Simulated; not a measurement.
**Si₂ (triplet): the correlation ladder at distance Si1–Si2 = 2.255 Å, cc-pVDZ**

How much of the correlation energy of Si₂ (triplet) does each wave-function method recover here?

Computed with an electronic-structure code, Gaussian basis. Level: cc-pVDZ, core rule «outside noble gas», up to 10 orbitals frozen.

To be run: UHF; CCSD(T) on ROHF; CCSD(T) on UHF; BCCD(T) on ROHF; CISD; CCSDT(Q) on ROHF; CCSDT(Q) on UHF; CASSCF and MRCISD+Q, 4 electrons in 4 orbitals; CASSCF and NEVPT2, 4 electrons in 4 orbitals; CASSCF and MRCISD+Q, 8 electrons in 8 orbitals; CASSCF and NEVPT2, 8 electrons in 8 orbitals.

24 further runs of the same task are left out: 1 for a mislabelled method, 20 that didn't finish, 3 set aside as unsound or not needed.

### 1 The geometry

The geometry derives from a PBE0/def2-TZVP stationary point (not a proven minimum). One bond is set to the value named and the two fragments are kept rigid.

2 atoms, charge 0, spin multiplicity 3.

Atoms are counted from 1 here; the program's logs count them from 0.

Bond lengths: Si1–Si2 2.255 Å.

In the tables R marks a restricted open-shell determinant and U an unrestricted one; 'pair' is the active space of 4 electrons in 4 orbitals; 'valence' is the active space of 8 electrons in 8 orbitals; energies count from the table's Hartree-Fock row.

### 2 UHF

File in.yaml:

```yaml
crystal:
  periodic: [false, false, false]
  atoms:
    - {symbol: Si, position_ang: [0.000000, 0.000000, 0.000000]}
    - {symbol: Si, position_ang: [0.000000, 0.000000, 2.254714]}
basis:
  gaussian: {orbitals: cc-pVDZ}
magnetization: {spin_polarized: true, initial_magnetization: 2}
hamiltonian: {xc: hf}
output: {orbitals: {seedname: orbitals}}
```

Launch:

```console
> dft run in.yaml --threads 1 --pin off --events-out ev --progress --plain --max-ram 2393MiB
```

Standard output:

```text
Functional definition: HF
  name "HF"
  cite "Fock, Z. Phys. 61, 126 (1930) doi:10.1007/BF01340294"
  parent pbe
  exchange = exact_x
  correlation = 0
370 factors; integrals over basis functions are off by at most 9.1e-4 eV
mean field evaluation 1: about -15720.5249 eV, gradient 4.3e0 eV
mean field evaluation 2: about -15720.6737 eV, gradient 4.4e0 eV
mean field evaluation 4: about -15721.0227 eV, gradient 3.6e-1 eV
mean field evaluation 8: about -15721.0279 eV, gradient 1.4e-4 eV
mean field evaluation 16: about -15721.0951 eV, gradient 5.9e-1 eV
mean field evaluation 32: about -15721.2761 eV, gradient 2.1e-2 eV
mean field evaluation 64: about -15721.5093 eV, gradient 5.4e-1 eV
mean field evaluation 96: about -15721.6413 eV, gradient 1.2e-1 eV
mean field evaluation 128: about -15721.0184 eV, gradient 6.6e-1 eV
mean field -15721.64553710 eV, -577.7598169743 hartree, gradient 1.5e-6 eV, S^2 2.014911; 5 other end points of the search recorded, 0 dependent functions left out
reference -15721.64553710 eV, -577.7598169743 hartree; 15, 13 occupied and 21, 23 virtual orbitals, 370 factors
Total energy: -15721.64553710 eV, -577.7598169743 hartree
```

Wall time 0.9 s (1 thread of Arm Neoverse V1, shared host).

From the report: ⟨S²⟩ of the determinant 2.015 (pure triplet: 2.00).

### 3 CCSD(T) on ROHF

File in.yaml:

```yaml
crystal:
  periodic: [false, false, false]
  atoms:
    - {symbol: Si, position_ang: [0.000000, 0.000000, 0.000000]}
    - {symbol: Si, position_ang: [0.000000, 0.000000, 2.254714]}
basis:
  gaussian: {orbitals: cc-pVDZ}
magnetization: {spin_polarized: false, initial_magnetization: 2}
correlation: {method: ccsd_t, electrons: outside_noble_gas}
output: {forces: true}
```

Same command.

Standard output, cut to the lines that bear on the results:

```text
Functional definition: HF
  name "HF"
  cite "Fock, Z. Phys. 61, 126 (1930) doi:10.1007/BF01340294"
  parent pbe
[...]
370 factors; integrals over basis functions are off by at most 9.1e-4 eV
[...]
mean field -15721.55711935 eV, -577.7565676821 hartree, gradient 1.0e-6 eV, S^2 2.000000; 13 other end points of the search recorded, 0 dependent functions left out
[...]
determinant -15721.55711935 eV, -577.7565676821 hartree, with singles and doubles -15725.99329273 eV, -577.9195940466 hartree
determinant -15720.88362587 eV, -577.7318172529 hartree, with singles and doubles -15725.82470881 eV, -577.9133987020 hartree
determinant -15719.23260632 eV, -577.6711434038 hartree, with singles and doubles -15723.47233312 eV, -577.8269504898 hartree
determinant -15718.31111944 eV, -577.6372793856 hartree, with singles and doubles -15722.90375835 eV, -577.8060557526 hartree
[...]
determinant -15720.88362587 eV, -577.7318172529 hartree, with singles and doubles -15725.82463506 eV, -577.9133959918 hartree
[...]
10 core orbitals not correlated: weight in the atoms' cores, before any rotation towards them, 1.000 or more for the frozen orbitals, at most 0.000 for the correlated occupied ones
reference -15721.55711935 eV, -577.7565676821 hartree; 5, 3 occupied and 21, 23 virtual orbitals, 370 factors
second order -3.52564327 eV of doubles, -0.04704882 eV of singles
cycle   1  -4.43611676 eV  change   -2.5e-7 eV  update   6.1e-7
[...]
cycle   3  -4.43611675 eV  change    8.2e-8 eV  update   8.5e-8
perturbative correction -0.20104401 eV, -0.0073882309 hartree
[...]
Total energy: -15726.19428011 eV, -577.9269801967 hartree
Atom 0 at     0.000000     0.000000     0.000000 Å, force     0.000000    -0.000000    -0.559386 eV/Å
Atom 1 at     0.000000     0.000000     2.254714 Å, force    -0.000000    -0.000000     0.559386 eV/Å
Dipole moment:    -0.000000     0.000000     0.000000 e Å
```

It took 3.6 s on 1 thread of Arm Neoverse V1, shared host.

From the report: correlation -4.6372 eV; T1 0.020; largest double amplitude 0.09.

### 4 CCSD(T) on UHF

in.yaml: that of step 3 with these lines changed.

```diff
@@ -7,3 +7,3 @@
   gaussian: {orbitals: cc-pVDZ}
-magnetization: {spin_polarized: false, initial_magnetization: 2}
+magnetization: {spin_polarized: true, initial_magnetization: 2}
 correlation: {method: ccsd_t, electrons: outside_noble_gas}
```

Launched as before.

Standard output, cut to the lines that bear on the results:

```text
Functional definition: HF
  name "HF"
  cite "Fock, Z. Phys. 61, 126 (1930) doi:10.1007/BF01340294"
  parent pbe
[...]
370 factors; integrals over basis functions are off by at most 9.1e-4 eV
[...]
mean field -15721.64553710 eV, -577.7598169743 hartree, gradient 1.2e-6 eV, S^2 2.014911; 19 other end points of the search recorded, 0 dependent functions left out
determinant -15721.64553710 eV, -577.7598169743 hartree, with singles and doubles -15725.99727667 eV, -577.9197404537 hartree
determinant -15721.27616386 eV, -577.7462427580 hartree, with singles and doubles -15725.78672956 eV, -577.9120029902 hartree
determinant -15721.02794976 eV, -577.7371210580 hartree, with singles and doubles -15725.83554910 eV, -577.9137970754 hartree
determinant -15720.14241868 eV, -577.7045783913 hartree, with singles and doubles -15723.88763116 eV, -577.8422124113 hartree
[...]
determinant -15721.02794976 eV, -577.7371210580 hartree, with singles and doubles -15725.83539975 eV, -577.9137915868 hartree
10 core orbitals not correlated: weight in the atoms' cores, before any rotation towards them, 1.000 or more for the frozen orbitals, at most 0.000 for the correlated occupied ones
reference -15721.64553710 eV, -577.7598169743 hartree; 5, 3 occupied and 21, 23 virtual orbitals, 370 factors
second order -3.46709618 eV of doubles, -0.00000000 eV of singles
cycle   1  -4.35164074 eV  change   -6.1e-7 eV  update   5.9e-7
[...]
cycle   3  -4.35164090 eV  change    1.4e-7 eV  update   9.3e-8
perturbative correction -0.19675613 eV, -0.0072306543 hartree
[...]
Total energy: -15726.19393413 eV, -577.9269674820 hartree
Atom 0 at     0.000000     0.000000     0.000000 Å, force     0.000000    -0.000000    -0.557137 eV/Å
Atom 1 at     0.000000     0.000000     2.254714 Å, force     0.000000     0.000000     0.557137 eV/Å
Dipole moment:     0.000000    -0.000000    -0.000000 e Å
```

It took 4.1 s on 1 thread of Arm Neoverse V1, shared host.

From the report: ⟨S²⟩ of the determinant 2.015 (pure triplet: 2.00); correlation -4.5484 eV; T1 0.018; largest double amplitude 0.09.

### 5 BCCD(T) on ROHF

File in.yaml:

```yaml
crystal:
  periodic: [false, false, false]
  atoms:
    - {symbol: Si, position_ang: [0.000000, 0.000000, 0.000000]}
    - {symbol: Si, position_ang: [0.000000, 0.000000, 2.254714]}
basis:
  gaussian: {orbitals: cc-pVDZ}
magnetization: {spin_polarized: false, initial_magnetization: 2}
correlation: {method: bccd_t, electrons: outside_noble_gas}
```

Same command.

Standard output, cut to the lines that bear on the results:

```text
Functional definition: HF
  name "HF"
  cite "Fock, Z. Phys. 61, 126 (1930) doi:10.1007/BF01340294"
  parent pbe
[...]
370 factors; integrals over basis functions are off by at most 9.1e-4 eV
[...]
mean field -15721.55711935 eV, -577.7565676821 hartree, gradient 1.0e-6 eV, S^2 2.000000; 13 other end points of the search recorded, 0 dependent functions left out
[...]
determinant -15721.55711935 eV, -577.7565676821 hartree, with singles and doubles -15725.99329273 eV, -577.9195940466 hartree
determinant -15720.88362587 eV, -577.7318172529 hartree, with singles and doubles -15725.82470881 eV, -577.9133987020 hartree
determinant -15719.23260632 eV, -577.6711434038 hartree, with singles and doubles -15723.47233312 eV, -577.8269504898 hartree
determinant -15718.31111944 eV, -577.6372793856 hartree, with singles and doubles -15722.90375835 eV, -577.8060557526 hartree
determinant -15718.16704198 eV, -577.6319846366 hartree, with singles and doubles -15723.23796854 eV, -577.8183377504 hartree
determinant -15721.55711935 eV, -577.7565676821 hartree, with singles and doubles -15725.99323587 eV, -577.9195919570 hartree
determinant -15720.88362587 eV, -577.7318172529 hartree, with singles and doubles -15725.82463506 eV, -577.9133959918 hartree
[...]
10 core orbitals not correlated: weight in the atoms' cores, before any rotation towards them, 1.000 or more for the frozen orbitals, at most 0.000 for the correlated occupied ones
reference -15721.55711935 eV, -577.7565676821 hartree; 5, 3 occupied and 21, 23 virtual orbitals, 370 factors
second order -3.52564327 eV of doubles, -0.04704882 eV of singles
cycle   1  -4.43329004 eV  change    2.8e-3 eV  update   3.6e-3
[...]
cycle   7  -4.43241992 eV  change    4.5e-6 eV  update   4.6e-6
perturbative correction -0.20494469 eV, -0.0075315783 hartree
Total energy: -15726.19448396 eV, -577.9269876880 hartree
```

Wall time 2.9 s (1 thread of Arm Neoverse V1, shared host).

From the report: correlation -4.6374 eV; largest double amplitude 0.09.

### 6 CISD

in.yaml: that of step 5 with these lines changed.

```diff
@@ -8,2 +8,2 @@
 magnetization: {spin_polarized: false, initial_magnetization: 2}
-correlation: {method: bccd_t, electrons: outside_noble_gas}
+correlation: {active_space: {ras: {orbitals: [3, 2, 21], electrons: 8, max_holes: 2, max_particles: 2}, fixed_orbitals: true}}
```

The command is unchanged.

Standard output:

```text
Functional definition: HF
  name "HF"
  cite "Fock, Z. Phys. 61, 126 (1930) doi:10.1007/BF01340294"
  parent pbe
  exchange = exact_x
  correlation = 0
370 factors; integrals over basis functions are off by at most 9.1e-4 eV
mean field evaluation 1: about -15720.5318 eV, gradient 4.0e0 eV
mean field evaluation 2: about -15720.6723 eV, gradient 4.2e0 eV
mean field evaluation 4: about -15720.8782 eV, gradient 3.6e-1 eV
mean field evaluation 8: about -15720.8836 eV, gradient 5.3e-2 eV
mean field evaluation 16: about -15720.9416 eV, gradient 4.7e-1 eV
mean field evaluation 32: about -15720.6747 eV, gradient 4.6e0 eV
mean field evaluation 64: about -15721.5566 eV, gradient 8.9e-2 eV
mean field -15721.55711935 eV, -577.7565676821 hartree, gradient 1.0e-6 eV, S^2 2.000000; 9 other end points of the search recorded, 0 dependent functions left out
reference -15721.55711935 eV, -577.7565676821 hartree; 15, 13 occupied and 21, 23 virtual orbitals, 370 factors
state -15725.69407109 eV, -577.9085978544 hartree
Total energy: -15725.69407109 eV, -577.9085978544 hartree
```

It took 1.6 s on 1 thread of Arm Neoverse V1, shared host.

From the report: 4,776 determinants.

### 7 CCSDT(Q) on ROHF

in.yaml: that of step 6 with these lines changed.

```diff
@@ -8,2 +8,2 @@
 magnetization: {spin_polarized: false, initial_magnetization: 2}
-correlation: {active_space: {ras: {orbitals: [3, 2, 21], electrons: 8, max_holes: 2, max_particles: 2}, fixed_orbitals: true}}
+correlation: {method: ccsdt_q, electrons: outside_noble_gas}
```

Same command.

Standard output, cut to the lines that bear on the results:

```text
Functional definition: HF
  name "HF"
  cite "Fock, Z. Phys. 61, 126 (1930) doi:10.1007/BF01340294"
  parent pbe
[...]
663 factors; integrals over basis functions are off by at most 1.2e-7 eV
[...]
mean field -15721.55716176 eV, -577.7565692406 hartree, gradient 9.9e-7 eV, S^2 2.000000; 13 other end points of the search recorded, 0 dependent functions left out
[...]
determinant -15721.55716176 eV, -577.7565692406 hartree, with singles and doubles -15725.99334048 eV, -577.9195958015 hartree
determinant -15720.88366141 eV, -577.7318185592 hartree, with singles and doubles -15725.82474241 eV, -577.9133999365 hartree
determinant -15719.23262445 eV, -577.6711440698 hartree, with singles and doubles -15723.47245339 eV, -577.8269549096 hartree
determinant -15718.31115468 eV, -577.6372806804 hartree, with singles and doubles -15722.90328977 eV, -577.8060385326 hartree
determinant -15718.16705766 eV, -577.6319852126 hartree, with singles and doubles -15723.23799680 eV, -577.8183387891 hartree
determinant -15721.55716176 eV, -577.7565692406 hartree, with singles and doubles -15725.99328334 eV, -577.9195937018 hartree
determinant -15720.88366141 eV, -577.7318185592 hartree, with singles and doubles -15725.82466902 eV, -577.9133972398 hartree
[...]
10 core orbitals not correlated: weight in the atoms' cores, before any rotation towards them, 1.000 or more for the frozen orbitals, at most 0.000 for the correlated occupied ones
reference -15721.55716176 eV, -577.7565692406 hartree; 5, 3 occupied and 21, 23 virtual orbitals, 663 factors
second order -3.52564601 eV of doubles, -0.04704866 eV of singles
cycle   1  -4.17412835 eV  change   -6.0e-1 eV  update   9.0e-2
[...]
cycle  14  -4.68108668 eV  change   -2.7e-7 eV  update   9.9e-7
perturbative correction -0.01563872 eV, -0.0005747124 hartree
Total energy: -15726.25388716 eV, -577.9291707153 hartree
```

It took 7.5 s on 1 thread of Arm Neoverse V1, shared host.

From the report: correlation -4.6967 eV; T1 0.021; largest double amplitude 0.12.

### 8 CCSDT(Q) on UHF

in.yaml: that of step 7 with these lines changed.

```diff
@@ -7,3 +7,3 @@
   gaussian: {orbitals: cc-pVDZ}
-magnetization: {spin_polarized: false, initial_magnetization: 2}
+magnetization: {spin_polarized: true, initial_magnetization: 2}
 correlation: {method: ccsdt_q, electrons: outside_noble_gas}
```

Same command.

Standard output, cut to the lines that bear on the results:

```text
Functional definition: HF
  name "HF"
  cite "Fock, Z. Phys. 61, 126 (1930) doi:10.1007/BF01340294"
  parent pbe
[...]
663 factors; integrals over basis functions are off by at most 1.2e-7 eV
[...]
mean field -15721.64557966 eV, -577.7598185385 hartree, gradient 1.0e-6 eV, S^2 2.014911; 19 other end points of the search recorded, 0 dependent functions left out
determinant -15721.64557966 eV, -577.7598185385 hartree, with singles and doubles -15725.99732451 eV, -577.9197422118 hartree
determinant -15721.27619725 eV, -577.7462439850 hartree, with singles and doubles -15725.78676651 eV, -577.9120043483 hartree
determinant -15721.02798545 eV, -577.7371223699 hartree, with singles and doubles -15725.83558294 eV, -577.9137983190 hartree
determinant -15720.14245619 eV, -577.7045797697 hartree, with singles and doubles -15723.88767552 eV, -577.8422140413 hartree
[...]
determinant -15721.64557966 eV, -577.7598185385 hartree, with singles and doubles -15725.99722516 eV, -577.9197385609 hartree
determinant -15721.27619725 eV, -577.7462439850 hartree, with singles and doubles -15725.80408411 eV, -577.9126407581 hartree
determinant -15721.02798545 eV, -577.7371223699 hartree, with singles and doubles -15725.83543412 eV, -577.9137928497 hartree
10 core orbitals not correlated: weight in the atoms' cores, before any rotation towards them, 1.000 or more for the frozen orbitals, at most 0.000 for the correlated occupied ones
reference -15721.64557966 eV, -577.7598185385 hartree; 5, 3 occupied and 21, 23 virtual orbitals, 663 factors
second order -3.46709897 eV of doubles, -0.00000000 eV of singles
cycle   1  -4.07214513 eV  change   -6.1e-1 eV  update   9.1e-2
[...]
cycle  16  -4.59303090 eV  change    2.8e-7 eV  update   2.7e-7
perturbative correction -0.01564478 eV, -0.0005749352 hartree
Total energy: -15726.25425534 eV, -577.9291842459 hartree
```

Wall time 8.5 s (1 thread of Arm Neoverse V1, shared host).

From the report: ⟨S²⟩ of the determinant 2.015 (pure triplet: 2.00); correlation -4.6087 eV; T1 0.019; largest double amplitude 0.12.

### 9 CASSCF and MRCISD+Q, 4 electrons in 4 orbitals

File in.yaml:

```yaml
crystal:
  periodic: [false, false, false]
  atoms:
    - {symbol: Si, position_ang: [0.000000, 0.000000, 0.000000]}
    - {symbol: Si, position_ang: [0.000000, 0.000000, 2.254714]}
basis:
  gaussian: {orbitals: cc-pVDZ}
magnetization: {spin_polarized: false, initial_magnetization: 2}
correlation: {method: fic_mrcisd_q, electrons: outside_noble_gas, active_space: {window: {electrons: 4, orbitals: 4}}}
```

Same command.

Standard output, cut to the lines that bear on the results:

```text
Functional definition: HF
  name "HF"
  cite "Fock, Z. Phys. 61, 126 (1930) doi:10.1007/BF01340294"
  parent pbe
[...]
370 factors; integrals over basis functions are off by at most 9.1e-4 eV
[...]
mean field -15721.55711935 eV, -577.7565676821 hartree, gradient 1.0e-6 eV, S^2 2.000000; 9 other end points of the search recorded, 0 dependent functions left out
reference -15721.55711935 eV, -577.7565676821 hartree; 15, 13 occupied and 21, 23 virtual orbitals, 370 factors
state -15721.90985885 eV, -577.7695306193 hartree
contracted CI cycle   1: correlation 0.00000000 eV, 0.0000000000 hartree, residual 1.17e1 eV
contracted CI cycle   2: correlation -3.59412039 eV, -0.1320814883 hartree, residual 2.42e0 eV
contracted CI cycle   3: correlation -3.78024658 eV, -0.1389214996 hartree, residual 7.59e-1 eV
contracted CI cycle   4: correlation -3.79884274 eV, -0.1396048956 hartree, residual 2.57e-1 eV
contracted CI cycle   5: correlation -3.80113925 eV, -0.1396892908 hartree, residual 9.95e-2 eV
contracted CI cycle   6: correlation -3.80149545 eV, -0.1397023810 hartree, residual 4.09e-2 eV
contracted CI cycle   7: correlation -3.80155453 eV, -0.1397045520 hartree, residual 1.61e-2 eV
contracted CI cycle   8: correlation -3.80156298 eV, -0.1397048626 hartree, residual 6.31e-3 eV
contracted CI cycle   9: correlation -3.80156419 eV, -0.1397049070 hartree, residual 2.57e-3 eV
contracted CI cycle  10: correlation -3.80156440 eV, -0.1397049151 hartree, residual 1.01e-3 eV
state -15721.90985885 eV, -577.7695306193 hartree; corrected -15726.18153405 eV, -577.9265117875 hartree
Total energy: -15726.18153405 eV, -577.9265117875 hartree
```

Wall time 2 s (1 thread of Arm Neoverse V1, shared host).

From the report: 18 determinants; active occupations 1.96, 1.01, 1.00, 0.04.

### 10 CASSCF and NEVPT2, 4 electrons in 4 orbitals

in.yaml: that of step 9 with these lines changed.

```diff
@@ -8,2 +8,2 @@
 magnetization: {spin_polarized: false, initial_magnetization: 2}
-correlation: {method: fic_mrcisd_q, electrons: outside_noble_gas, active_space: {window: {electrons: 4, orbitals: 4}}}
+correlation: {method: sc_nevpt2, electrons: outside_noble_gas, active_space: {window: {electrons: 4, orbitals: 4}}}
```

Same command.

Standard output:

```text
Functional definition: HF
  name "HF"
  cite "Fock, Z. Phys. 61, 126 (1930) doi:10.1007/BF01340294"
  parent pbe
  exchange = exact_x
  correlation = 0
370 factors; integrals over basis functions are off by at most 9.1e-4 eV
mean field evaluation 1: about -15720.5318 eV, gradient 4.0e0 eV
mean field evaluation 2: about -15720.6723 eV, gradient 4.2e0 eV
mean field evaluation 4: about -15720.8782 eV, gradient 3.6e-1 eV
mean field evaluation 8: about -15720.8836 eV, gradient 5.3e-2 eV
mean field evaluation 16: about -15720.9416 eV, gradient 4.7e-1 eV
mean field evaluation 32: about -15720.6747 eV, gradient 4.6e0 eV
mean field evaluation 64: about -15721.5566 eV, gradient 8.9e-2 eV
mean field -15721.55711935 eV, -577.7565676821 hartree, gradient 1.0e-6 eV, S^2 2.000000; 9 other end points of the search recorded, 0 dependent functions left out
reference -15721.55711935 eV, -577.7565676821 hartree; 15, 13 occupied and 21, 23 virtual orbitals, 370 factors
state -15721.90985885 eV, -577.7695306193 hartree
state -15721.90985885 eV, -577.7695306193 hartree; corrected -15725.05304873 eV, -577.8850407169 hartree
Total energy: -15725.05304873 eV, -577.8850407169 hartree
```

It took 1.8 s on 1 thread of Arm Neoverse V1, shared host.

From the report: 18 determinants; active occupations 1.96, 1.01, 1.00, 0.04.

(Part 1 of 2 ends here.)
